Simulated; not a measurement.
Si₂Mo (MoSi2 or CaC2 type, space group No. 139), the unnamed program at the PBEsol level (PAW), all energies at zero smearing, with the estimated change up to a 700 eV cutoff added, with one set of potentials and settings (totals compare only within such a set). Cell of 3 atoms (2 Si, 1 Mo): -6142.302 eV.

| element | reference phase | E (eV/atom) |
|---|---|---|
| Si | Fd-3m, 2 atoms in the cell | -621.4938 |
| Mo | Im-3m, 1 atoms in the cell | -4897.5018 |

Formation energy per atom, worked out: (-6142.302 − 2×(-621.4938) − 1×(-4897.5018))/3 = -0.604 eV/atom (-58 kJ per mol of atoms), at 0 K, without zero-point energy or fitted corrections.

Measured, for comparison: ΔH_f (eV/atom) -0.50 [room temperature; 298 K; as given in Amanda Wang, Ryan Kingsbury, Matthew McDermott et al., Scientific Reports (2021), doi:10.1038/s41598-021-94550-5] against -0.60. The calculation is for a static lattice.

Space group I4/mmm (MoSi2 or CaC2 type). The PBEsol relaxation kept the symmetry of its start. No spin polarisation was allowed. The references are the lowest solids computed at this level, not always the standard phases.

Potentials: the earlier of the program's two PAW sets. The files were generated under PBE; for other functionals the program regenerates the frozen cores, and for LDA and PBEsol the local potential too.
